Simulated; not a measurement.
# BPHO+ (triplet): one geometry, many settings

Aim: run BPHO+ (triplet) at one geometry under a spread of methods and options, and see what each costs and gives.

Computed with an electronic-structure code, Gaussian basis. Level: the settings change from run to run.

25 further runs of the same task are left out: 9 that didn't finish, 16 set aside as unsound or not needed.

## Step 1: What is computed

The geometry is a PBE0/def2-TZVP stationary point (not a proven minimum) of the parent state, kept for this charge and spin.

4 atoms, charge 1, spin multiplicity 3.

Atoms are counted from 1 here; the program's logs count them from 0.

Bond lengths: O1–B2 1.313 Å, O1–H4 0.963 Å, B2–P3 1.737 Å. Angles: B2–O1–H4 117.1°, O1–B2–P3 177.9°.

## Step 2: BCCD on ROHF/6-31G*

Contents of in.yaml:

```yaml
crystal:
  periodic: [false, false, false]
  atoms:
    - {symbol: O, position_ang: [0.000010, -0.253523, 0.967945]}
    - {symbol: B, position_ang: [-0.000021, -0.179739, -0.342663]}
    - {symbol: P, position_ang: [0.000006, -0.144524, -2.078829]}
    - {symbol: H, position_ang: [0.000006, 0.577785, 1.453547]}
basis:
  gaussian: {orbitals: "6-31G*"}
total_charge: 1
magnetization: {spin_polarized: false, initial_magnetization: 2}
correlation: {method: bccd, electrons: valence}
```

The run is started by

```
dft run in.yaml --threads 1 --pin off --events-out ev --progress --plain --max-ram 2393MiB
```

The program printed:

```text
Functional definition: HF
  name "HF"
  cite "Fock, Z. Phys. 61, 126 (1930) doi:10.1007/BF01340294"
  parent pbe
  exchange = exact_x
  correlation = 0
464 factors; integrals over basis functions are off by at most 1.3e-3 eV
mean field evaluation 1: about -11982.6941 eV, gradient 5.2e1 eV
mean field evaluation 2: about -11982.7327 eV, gradient 5.2e1 eV
mean field evaluation 4: about -11988.2627 eV, gradient 5.0e0 eV
mean field evaluation 8: about -11988.3482 eV, gradient 2.5e-1 eV
mean field evaluation 16: about -11988.2226 eV, gradient 5.0e0 eV
mean field evaluation 32: about -11985.5047 eV, gradient 8.1e-1 eV
mean field evaluation 64: about -11985.2924 eV, gradient 3.5e-4 eV
mean field -11988.34848897 eV, -440.5636809750 hartree, gradient 4.9e-6 eV, S^2 2.000000; 2 other end points of the search recorded, 0 dependent functions left out
determinant -11988.34848897 eV, -440.5636809750 hartree, with singles and doubles -11997.53224279 eV, -440.9011777030 hartree
determinant -11985.50183211 eV, -440.4590682651 hartree, with singles and doubles -11994.83903749 eV, -440.8022042340 hartree
determinant -11985.29242010 eV, -440.4513725158 hartree, with singles and doubles -11994.55326603 eV, -440.7917023264 hartree
7 core orbitals not correlated: weight in the atoms' cores, before any rotation towards them, 1.000 or more for the frozen orbitals, at most 0.000 for the correlated occupied ones
reference -11988.34848897 eV, -440.5636809750 hartree; 8, 6 occupied and 36, 38 virtual orbitals, 464 factors
second order -8.41515112 eV of doubles, -0.07649793 eV of singles
cycle   1  -9.15486908 eV  change    2.9e-2 eV  update   1.6e-2
cycle   2  -9.15240264 eV  change    2.5e-3 eV  update   5.0e-3
cycle   3  -9.15410821 eV  change   -1.7e-3 eV  update   1.7e-3
cycle   4  -9.15249843 eV  change    1.6e-3 eV  update   6.4e-4
cycle   5  -9.15260840 eV  change   -1.1e-4 eV  update   3.5e-4
cycle   6  -9.15269845 eV  change   -9.0e-5 eV  update   1.7e-4
cycle   7  -9.15265705 eV  change    4.1e-5 eV  update   8.6e-5
cycle   8  -9.15264022 eV  change    1.7e-5 eV  update   4.8e-5
cycle   9  -9.15264055 eV  change   -3.3e-7 eV  update   2.7e-5
cycle  10  -9.15264021 eV  change    3.4e-7 eV  update   1.4e-5
Total energy: -11997.50112918 eV, -440.9000342988 hartree
```

Wall time 3.2 s (1 thread of Arm Neoverse V1, shared host).

From the report: correlation -9.1526 eV; largest double amplitude 0.05.

## Step 3: CCSD on ROHF/cc-pVDZ

Changes to in.yaml since step 2:

```diff
@@ -8,5 +8,6 @@
 basis:
-  gaussian: {orbitals: "6-31G*"}
+  gaussian: {orbitals: cc-pVDZ, point_charges: [{charge: -1.00, position_ang: [3.149, -0.188, 0.221]}]}
 total_charge: 1
 magnetization: {spin_polarized: false, initial_magnetization: 2}
-correlation: {method: bccd, electrons: valence}
+correlation: {method: ccsd, electrons: valence}
+accuracy: high
```

Launched as before.

The program printed:

```text
Functional definition: HF
  name "HF"
  cite "Fock, Z. Phys. 61, 126 (1930) doi:10.1007/BF01340294"
  parent pbe
  exchange = exact_x
  correlation = 0
1031 factors; integrals over basis functions are off by at most 3.5e-9 eV
mean field evaluation 1: about -11987.7026 eV, gradient 5.3e1 eV
mean field evaluation 2: about -11987.7775 eV, gradient 5.2e1 eV
mean field evaluation 4: about -11993.3582 eV, gradient 5.2e0 eV
mean field evaluation 8: about -11993.4600 eV, gradient 2.4e-1 eV
mean field evaluation 16: about -11987.7022 eV, gradient 5.3e1 eV
mean field evaluation 32: about -11986.1186 eV, gradient 1.5e1 eV
mean field evaluation 64: about -11987.8216 eV, gradient 6.0e0 eV
mean field evaluation 96: about -11986.4475 eV, gradient 1.6e1 eV
mean field evaluation 128: about -11984.5715 eV, gradient 6.5e-1 eV
mean field evaluation 160: about -11990.1803 eV, gradient 1.3e0 eV
mean field -11993.46026333 eV, -440.7515352181 hartree, gradient 9.6e-8 eV, S^2 2.000000; 3 other end points of the search recorded, 0 dependent functions left out
mean field evaluation 192: about -11993.6040 eV, gradient 2.9e-4 eV
determinant -11993.46026333 eV, -440.7515352181 hartree, with singles and doubles -12002.94506131 eV, -441.1000951147 hartree
determinant -11990.14293773 eV, -440.6296257507 hartree, with singles and doubles -11999.78299781 eV, -440.9838914245 hartree
7 core orbitals not correlated: weight in the atoms' cores, before any rotation towards them, 1.000 or more for the frozen orbitals, at most 0.000 for the correlated occupied ones
reference -11993.46026333 eV, -440.7515352181 hartree; 8, 6 occupied and 36, 38 virtual orbitals, 1031 factors
second order -8.70114873 eV of doubles, -0.07744648 eV of singles
cycle   1  -9.48486988 eV  change   -7.2e-5 eV  update   1.2e-3
cycle   2  -9.48500192 eV  change   -1.3e-4 eV  update   8.8e-4
cycle   3  -9.48471955 eV  change    2.8e-4 eV  update   4.5e-4
cycle   4  -9.48506016 eV  change   -3.4e-4 eV  update   1.7e-4
cycle   5  -9.48522808 eV  change   -1.7e-4 eV  update   9.0e-5
cycle   6  -9.48523362 eV  change   -5.5e-6 eV  update   6.1e-5
cycle   7  -9.48517868 eV  change    5.5e-5 eV  update   2.5e-5
cycle   8  -9.48515540 eV  change    2.3e-5 eV  update   7.1e-6
cycle   9  -9.48515664 eV  change   -1.2e-6 eV  update   3.2e-6
cycle  10  -9.48516053 eV  change   -3.9e-6 eV  update   1.4e-6
cycle  11  -9.48516007 eV  change    4.6e-7 eV  update   7.0e-7
cycle  12  -9.48515962 eV  change    4.5e-7 eV  update   3.5e-7
cycle  13  -9.48515971 eV  change   -8.5e-8 eV  update   1.9e-7
cycle  14  -9.48515965 eV  change    5.7e-8 eV  update   1.1e-7
cycle  15  -9.48515977 eV  change   -1.2e-7 eV  update   5.9e-8
cycle  16  -9.48515975 eV  change    1.7e-8 eV  update   3.2e-8
cycle  17  -9.48515963 eV  change    1.2e-7 eV  update   9.1e-8
cycle  18  -9.48515963 eV  change    2.4e-9 eV  update   2.9e-8
cycle  19  -9.48515964 eV  change   -6.9e-9 eV  update   1.0e-8
cycle  20  -9.48515964 eV  change   7.1e-10 eV  update   4.7e-9
cycle  21  -9.48515964 eV  change   -1.1e-9 eV  update   2.0e-9
cycle  22  -9.48515964 eV  change   5.5e-10 eV  update  8.9e-10
Total energy: -12002.94542297 eV, -441.1001084055 hartree
```

It took 6.5 s on 1 thread of Arm Neoverse V1, shared host.

From the report: correlation -9.4852 eV; T1 0.023; largest double amplitude 0.04.

## Step 4: BCCD on UHF/6-31G

Contents of in.yaml:

```yaml
crystal:
  periodic: [false, false, false]
  atoms:
    - {symbol: O, position_ang: [0.000010, -0.253523, 0.967945]}
    - {symbol: B, position_ang: [-0.000021, -0.179739, -0.342663]}
    - {symbol: P, position_ang: [0.000006, -0.144524, -2.078829]}
    - {symbol: H, position_ang: [0.000006, 0.577785, 1.453547]}
basis:
  gaussian: {orbitals: 6-31G}
total_charge: 1
magnetization: {spin_polarized: true, initial_magnetization: 2}
hamiltonian: {pseudopotentials: {relativity: scalar}}
correlation: {method: bccd, electrons: outside_noble_gas}
output: {forces: true}
```

Same command.

The program printed:

```text
Functional definition: HF
  name "HF"
  cite "Fock, Z. Phys. 61, 126 (1930) doi:10.1007/BF01340294"
  parent pbe
  exchange = exact_x
  correlation = 0
376 factors; integrals over basis functions are off by at most 2.4e-4 eV
mean field evaluation 1: about -12002.3123 eV, gradient 3.6e1 eV
mean field evaluation 2: about -12002.3221 eV, gradient 3.6e1 eV
mean field evaluation 4: about -12007.7703 eV, gradient 2.3e0 eV
mean field evaluation 8: about -12007.8240 eV, gradient 2.1e-3 eV
mean field evaluation 16: about -12007.7601 eV, gradient 2.3e0 eV
mean field evaluation 32: about -12005.3292 eV, gradient 5.2e-3 eV
mean field evaluation 64: about -12002.4872 eV, gradient 3.8e-2 eV
mean field -12007.82402210 eV, -441.2793936167 hartree, gradient 2.9e-6 eV, S^2 2.007409; 2 other end points of the search recorded, 0 dependent functions left out
determinant -12007.82402210 eV, -441.2793936167 hartree, with singles and doubles -12013.52824149 eV, -441.4890198127 hartree
determinant -12005.32920694 eV, -441.1877108508 hartree, with singles and doubles -12011.26460268 eV, -441.4058326210 hartree
determinant -12005.07632764 eV, -441.1784177077 hartree, with singles and doubles -12010.91633045 eV, -441.3930338525 hartree
7 core orbitals not correlated: weight in the atoms' cores, before any rotation towards them, 1.000 or more for the frozen orbitals, at most 0.000 for the correlated occupied ones
reference -12007.82402210 eV, -441.2793936167 hartree; 8, 6 occupied and 18, 20 virtual orbitals, 376 factors
second order -5.32213745 eV of doubles, -0.00000000 eV of singles
cycle   1  -5.66495933 eV  change    3.9e-2 eV  update   1.9e-2
cycle   2  -5.66026661 eV  change    4.7e-3 eV  update   5.5e-3
cycle   3  -5.66231046 eV  change   -2.0e-3 eV  update   1.8e-3
cycle   4  -5.66094440 eV  change    1.4e-3 eV  update   6.4e-4
cycle   5  -5.66133692 eV  change   -3.9e-4 eV  update   3.8e-4
cycle   6  -5.66137105 eV  change   -3.4e-5 eV  update   2.0e-4
cycle   7  -5.66134342 eV  change    2.8e-5 eV  update   1.1e-4
cycle   8  -5.66133518 eV  change    8.2e-6 eV  update   6.4e-5
cycle   9  -5.66132293 eV  change    1.2e-5 eV  update   3.4e-5
cycle  10  -5.66132098 eV  change    2.0e-6 eV  update   1.7e-5
cycle  11  -5.66132271 eV  change   -1.7e-6 eV  update   7.3e-6
cycle  12  -5.66132357 eV  change   -8.5e-7 eV  update   3.3e-6
cycle  13  -5.66132385 eV  change   -2.8e-7 eV  update   1.1e-6
the calculation of the forces begins
Total energy: -12013.48534595 eV, -441.4874434308 hartree
Relativity: scalar
Atom 0 at     0.000010    -0.253523     0.967945 Å, force    -0.000089     0.240526    -2.347769 eV/Å
Atom 1 at    -0.000021    -0.179739    -0.342663 Å, force     0.000023    -0.871119     5.412250 eV/Å
Atom 2 at     0.000006    -0.144524    -2.078829 Å, force     0.000045     0.041158    -4.777342 eV/Å
Atom 3 at     0.000006     0.577785     1.453547 Å, force     0.000022     0.589436     1.712862 eV/Å
Dipole moment:    -0.000018     0.400619     0.265223 e Å
```

Wall time 2.3 s (1 thread of Arm Neoverse V1, shared host).

From the report: ⟨S²⟩ of the determinant 2.007 (pure triplet: 2.00); correlation -5.6613 eV; largest double amplitude 0.05.

## Step 5: BCCD on UHF/cc-pVDZ

Changes to in.yaml since step 4:

```diff
@@ -8,7 +8,5 @@
 basis:
-  gaussian: {orbitals: 6-31G}
+  gaussian: {orbitals: cc-pVDZ, fitting: {mean_field: def2-universal-jkfit}}
 total_charge: 1
 magnetization: {spin_polarized: true, initial_magnetization: 2}
-hamiltonian: {pseudopotentials: {relativity: scalar}}
-correlation: {method: bccd, electrons: outside_noble_gas}
-output: {forces: true}
+correlation: {method: bccd, electrons: valence}
```

Same command.

The program printed:

```text
Functional definition: HF
  name "HF"
  cite "Fock, Z. Phys. 61, 126 (1930) doi:10.1007/BF01340294"
  parent pbe
  exchange = exact_x
  correlation = 0
298 factors; integrals over basis functions are off by at most 1.9e-1 eV
mean field evaluation 1: about -11983.4698 eV, gradient 3.8e1 eV
mean field evaluation 2: about -11986.5392 eV, gradient 2.8e1 eV
mean field evaluation 4: about -11989.3696 eV, gradient 8.3e-1 eV
mean field evaluation 8: about -11989.3811 eV, gradient 2.2e-6 eV
mean field evaluation 16: about -11984.5854 eV, gradient 4.6e0 eV
mean field evaluation 32: about -11986.6002 eV, gradient 8.0e-4 eV
mean field evaluation 64: about -11983.3161 eV, gradient 2.8e1 eV
mean field evaluation 96: about -11986.3001 eV, gradient 1.3e0 eV
mean field -11989.38109615 eV, -440.6016285890 hartree, gradient 2.2e-6 eV, S^2 2.018774; 3 other end points of the search recorded, 0 dependent functions left out
determinant -11989.38109615 eV, -440.6016285890 hartree, with singles and doubles -11998.76366838 eV, -440.9464317587 hartree
determinant -11986.60024633 eV, -440.4994342431 hartree, with singles and doubles -11996.10695830 eV, -440.8487994642 hartree
determinant -11986.37014050 eV, -440.4909780100 hartree, with singles and doubles -11995.83854014 eV, -440.8389352787 hartree
7 core orbitals not correlated: weight in the atoms' cores, before any rotation towards them, 1.000 or more for the frozen orbitals, at most 0.000 for the correlated occupied ones
reference -11989.38109615 eV, -440.6016285890 hartree; 8, 6 occupied and 36, 38 virtual orbitals, 298 factors
second order -8.63687656 eV of doubles, -0.00000000 eV of singles
cycle   1  -9.35044543 eV  change    3.2e-2 eV  update   1.4e-2
cycle   2  -9.35133954 eV  change   -8.9e-4 eV  update   4.5e-3
cycle   3  -9.35274269 eV  change   -1.4e-3 eV  update   1.5e-3
cycle   4  -9.35142342 eV  change    1.3e-3 eV  update   6.3e-4
cycle   5  -9.35174370 eV  change   -3.2e-4 eV  update   3.4e-4
cycle   6  -9.35187614 eV  change   -1.3e-4 eV  update   1.8e-4
cycle   7  -9.35183713 eV  change    3.9e-5 eV  update   9.8e-5
cycle   8  -9.35180839 eV  change    2.9e-5 eV  update   5.7e-5
cycle   9  -9.35179847 eV  change    9.9e-6 eV  update   3.1e-5
cycle  10  -9.35179930 eV  change   -8.3e-7 eV  update   1.5e-5
Total energy: -11998.73289545 eV, -440.9453008744 hartree
```

It took 3 s on 1 thread of Arm Neoverse V1, shared host.

From the report: ⟨S²⟩ of the determinant 2.019 (pure triplet: 2.00); correlation -9.3518 eV; largest double amplitude 0.05.

## Step 6: BCCD(T)/cc-pVDZ

Contents of in.yaml:

```yaml
crystal:
  periodic: [false, false, false]
  atoms:
    - {symbol: O, position_ang: [0.000010, -0.253523, 0.967945]}
    - {symbol: B, position_ang: [-0.000021, -0.179739, -0.342663]}
    - {symbol: P, position_ang: [0.000006, -0.144524, -2.078829]}
    - {symbol: H, position_ang: [0.000006, 0.577785, 1.453547]}
basis:
  gaussian: {orbitals: cc-pVDZ}
total_charge: 1
magnetization: {spin_polarized: false, initial_magnetization: 2}
hamiltonian: {xc: {name: PBE0}}
correlation: {method: bccd_t, electrons: outside_noble_gas, diis_vectors: 4}
scf: {lower_state_search: off}
output: {forces: true}
```

Launched as before.

The program printed:

```text
Functional definition: PBE0
  name "PBE0"
  cite "Adamo & Barone, J. Chem. Phys. 110, 6158 (1999) doi:10.1063/1.478522"
  cite "Perdew, Burke & Ernzerhof, Phys. Rev. Lett. 77, 3865 (1996) doi:10.1103/PhysRevLett.77.3865"
  parent pbe
  parameter a = 0.25
  parameter kappa = 0.804
  parameter beta = 0.06672455060314922
  exchange = (1 - a)*pbe_x(kappa = kappa, mu = beta*pi^2/3) + a*exact_x
  correlation = pbe_c(beta = beta)
these checks for a lower state are left out or cut short: starts, cluster_reference, orbital_swaps, neighbouring_geometries, increment
496 factors; integrals over basis functions are off by at most 1.2e-3 eV
mean field evaluation 1: about -12000.3510 eV, gradient 7.6e1 eV
mean field evaluation 2: about -12000.5119 eV, gradient 7.6e1 eV
mean field evaluation 4: about -12008.0155 eV, gradient 3.6e1 eV
mean field evaluation 8: about -12012.5010 eV, gradient 1.7e0 eV
mean field evaluation 16: about -12012.5242 eV, gradient 1.6e-3 eV
mean field -12012.52418153 eV, -441.4521212901 hartree, gradient 2.3e-6 eV, S^2 2.000000; 0 other end points of the search recorded, 0 dependent functions left out
7 core orbitals not correlated: weight in the atoms' cores, before any rotation towards them, 1.000 or more for the frozen orbitals, at most 0.000 for the correlated occupied ones
reference -11988.84391429 eV, -440.5818875199 hartree; 8, 6 occupied and 36, 38 virtual orbitals, 496 factors
second order -9.18934599 eV of doubles, -0.33798143 eV of singles
cycle   1  -9.44903935 eV  change    6.7e-2 eV  update   1.1e-1
cycle   2  -9.73126724 eV  change   -2.8e-1 eV  update   4.8e-2
cycle   3  -9.82404963 eV  change   -9.3e-2 eV  update   1.4e-2
cycle   4  -9.83233954 eV  change   -8.3e-3 eV  update   3.8e-3
cycle   5  -9.83182518 eV  change    5.1e-4 eV  update   1.4e-3
cycle   6  -9.83170962 eV  change    1.2e-4 eV  update   6.3e-4
cycle   7  -9.83132729 eV  change    3.8e-4 eV  update   3.0e-4
cycle   8  -9.83147294 eV  change   -1.5e-4 eV  update   1.4e-4
cycle   9  -9.83143939 eV  change    3.4e-5 eV  update   8.6e-5
cycle  10  -9.83150378 eV  change   -6.4e-5 eV  update   5.0e-5
cycle  11  -9.83150382 eV  change   -4.2e-8 eV  update   3.0e-5
cycle  12  -9.83151904 eV  change   -1.5e-5 eV  update   1.8e-5
cycle  13  -9.83151384 eV  change    5.2e-6 eV  update   1.0e-5
cycle  14  -9.83151119 eV  change    2.7e-6 eV  update   4.8e-6
cycle  15  -9.83151096 eV  change    2.3e-7 eV  update   2.5e-6
cycle  16  -9.83150905 eV  change    1.9e-6 eV  update   1.3e-6
perturbative correction -0.32782793 eV, -0.0120474544 hartree
the calculation of the forces begins
Total energy: -11999.00325127 eV, -440.9552362678 hartree
Atom 0 at     0.000010    -0.253523     0.967945 Å, force    -0.000092    -0.363463    -2.339086 eV/Å
Atom 1 at    -0.000021    -0.179739    -0.342663 Å, force     0.000074    -0.288206     5.473075 eV/Å
Atom 2 at     0.000006    -0.144524    -2.078829 Å, force     0.000019     0.029851    -3.862911 eV/Å
Atom 3 at     0.000006     0.577785     1.453547 Å, force    -0.000002     0.621817     0.728922 eV/Å
Dipole moment:    -0.000013     0.316271     0.230429 e Å
Checks for a lower state left out: starts, cluster_reference, orbital_swaps, neighbouring_geometries, increment
```

Wall time 11 s (1 thread of Arm Neoverse V1, shared host); peak memory 0.25 GiB.

From the report: correlation -10.1593 eV; largest double amplitude 0.05.

## Step 7: The runs in one table

Where basis and cores are those of an earlier UCCSDT(Q)/cc-pVDZ run (-11999.1145 eV), and the state is the same kind, the miss against it is given.

```csv
level,correlated,functions,energy (eV),from UCCSDT(Q) (meV),time
BCCD on ROHF/6-31G*,valence,51,-11997.5011,,3.2 s
CCSD on ROHF/cc-pVDZ (beside a point charge),valence,51,-12002.9454,,6.5 s
BCCD on UHF/6-31G (relativity set),outside noble gas,33,-12013.4853,,2.3 s
BCCD on UHF/cc-pVDZ,valence,51,-11998.7329,381.6,3 s
BCCD(T)/cc-pVDZ (on PBE0 orbitals),outside noble gas,51,-11999.0033,111.3,11 s
```

## Step 8: Summary of results

```
quantity                                      value
    runs                                          5
quickest  BCCD on UHF/6-31G (relativity set), 2.3 s
 slowest   BCCD(T)/cc-pVDZ (on PBE0 orbitals), 11 s
```

What this shows: Total energies in different bases, with other cores or another treatment of relativity can't be set against each other. BCCD(T)/cc-pVDZ (on PBE0 orbitals) took 5 times as long as BCCD on UHF/6-31G (relativity set); the jobs differ in more than the method. Among the correlated runs with a miss given, it spans +111 to +382 meV. Cores frozen from Kohn-Sham orbitals shift the total energy.
